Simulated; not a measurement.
# The cluster Tl₂H₂: trial inputs and their diagnosis

Aim: try 3 inputs for the cluster Tl₂H₂ as typed, read how each ends, and find what has to change.

Method: the settings change from run to run; program: unnamed code, Gaussian basis.

1 further run of the same task is left out (set aside as unsound or not needed). Runs told in other sessions of the task aren't counted.

### Step 1. The relaxed structure

The structure was relaxed beforehand with PBE0-D4 in a triple-zeta def2 set. Tl takes a core potential in def2 sets; no spin-orbit term is included.

4 atoms, charge 0, spin multiplicity 1.

Atoms are counted from 1 here; the program's logs count them from 0.


### Step 2. Attempt 1

Input file in.yaml:

```yaml
crystal:
  periodic: [false, false, false]
  atoms:
    - {symbol: Tl, position_ang: [-0.221182, 0.225582, -0.084660]}
    - {symbol: Tl, position_ang: [1.353308, -0.040967, -3.137401]}
    - {symbol: H, position_ang: [-0.050208, -0.953786, -1.837601]}
    - {symbol: H, position_ang: [1.181582, 1.139372, -1.385038]}
basis:
  gaussian: {orbitals: def2-SVPD, fitting: {mean_field: cc-pVTZ-jkfit}}
magnetization: {spin_polarized: false, initial_magnetization: 2}
hamiltonian: {xc: {name: PBEsol}}
scf: {omitted_lower_state_checks: [starts]}
```

Command:

```
dft run in.yaml --threads 4 --pin off --events-out ev --progress --plain --max-ram 3916MiB
```

Standard output:

```text
Functional definition: PBEsol
  name "PBEsol"
  cite "Perdew et al., Phys. Rev. Lett. 100, 136406 (2008) doi:10.1103/PhysRevLett.100.136406"
  cite "Perdew, Burke & Ernzerhof, Phys. Rev. Lett. 77, 3865 (1996) doi:10.1103/PhysRevLett.77.3865"
  parent pbesol
  exchange = pbesol_x
  correlation = pbesol_c
these checks for a lower state are left out or cut short: starts
Error: <dir> the basis set cc-pVTZ-JKFIT has no functions for Tl
```

It took 0.05 s on 4 threads of Arm Neoverse V2, shared host.

What is wrong: Refused before any calculation. The fitting set named has no entry for an element of this molecule. Cure: leave the fitting key out, or name a set that covers all elements and suits the basis. The input also asks for charge 0 and multiplicity 3, not those of the species named; set them back first.

### Step 3. Attempt 2

Input file in.yaml:

```yaml
crystal:
  periodic: [false, false, false]
  atoms:
    - {symbol: Tl, position_ang: [-0.221182, 0.225582, -0.084660]}
    - {symbol: Tl, position_ang: [1.353308, -0.040967, -3.137401]}
    - {symbol: H, position_ang: [-0.050208, -0.953786, -1.837601]}
    - {symbol: H, position_ang: [1.181582, 1.139372, -1.385038]}
basis:
  gaussian: {orbitals: def2-mTZVPP}
total_charge: 1
magnetization: {spin_polarized: true, initial_magnetization: 1}
hamiltonian: {xc: {name: B2PLYP}, dispersion: d2}
scf: {omitted_lower_state_checks: [starts]}
output: {forces: true}
```

Launched as before.

Standard output:

```text
Error: YAML parse error: error: line 12 column 47: hamiltonian.dispersion: `d2` is not `none`, `rvv10`, `d3bj`, `d3bjatm`, `d4` or a map `{method: …, s8: …, a1: …, a2_bohr: …}` (numbers without units, a2 in bohr) or `{method: …, functional: …}`
  --> <input>:12:47
   |
10 | total_charge: 1
11 | magnetization: {spin_polarized: true, initial_magnetization: 1}
12 | hamiltonian: {xc: {name: B2PLYP}, dispersion: d2}
   |                                               ^ hamiltonian.dispersion: `d2` is not `none`, `rvv10`, `d3bj`, `d3bjatm`, `d4` or a map `{method: …, s8: …, a1: …, a2_bohr: …}` (numbers without units, a2 in bohr) or `{method: …, functional: …}`
13 | scf: {omitted_lower_state_checks: [starts]}
14 | output: {forces: true}
   |
```

It took 0.05 s on 4 threads of Arm Neoverse V2, shared host.

Diagnosis: Refused before any calculation. d2 isn't among the dispersion terms that the program offers. It also asks for charge 1 and multiplicity 2, another species or state than the molecule above. To mend it, name d3bj, d3bjatm, d4 or rvv10, or leave the key out, and set charge and spin to those of the species named.

### Step 4. Attempt 3

Input file in.yaml:

```yaml
crystal:
  periodic: [false, false, false]
  atoms:
    - {symbol: Tl, position_ang: [-0.221182, 0.225582, -0.084660]}
    - {symbol: Tl, position_ang: [1.353308, -0.040967, -3.137401]}
    - {symbol: H, position_ang: [-0.050208, -0.953786, -1.837601]}
    - {symbol: H, position_ang: [1.181582, 1.139372, -1.385038]}
basis:
  gaussian: {orbitals: def2-TZVPP}
magnetization: {spin_polarized: true, initial_magnetization: 3}
hamiltonian: {xc: {name: BLYP}}
output: {forces: true}
```

The command is unchanged.

Standard output:

```text
Error: a molecule whose nuclei and cores have a total charge of 44 cannot have a net charge of 0 together with 3 unpaired electrons
```

Run time: 0.05 s. Hardware: 4 threads of Arm Neoverse V2, shared host.

Diagnosis: Refused before any calculation. The number of unpaired electrons doesn't fit the electron count. Cure: make charge and initial_magnetization agree: an even electron count takes an even number of unpaired electrons.

### Step 5. How the tries ended

```
attempt               level    ended                                                               cause    time
      1    PBEsol/def2-SVPD  refused  the fitting set named has no entry for an element of this molecule  0.05 s
      2  B2PLYP/def2-mTZVPP  refused         d2 isn't among the dispersion terms that the program offers  0.05 s
      3     BLYP/def2-TZVPP  refused     the number of unpaired electrons doesn't fit the electron count  0.05 s
```

**Reading.** 3 refused. A refusal costs next to no computing time.
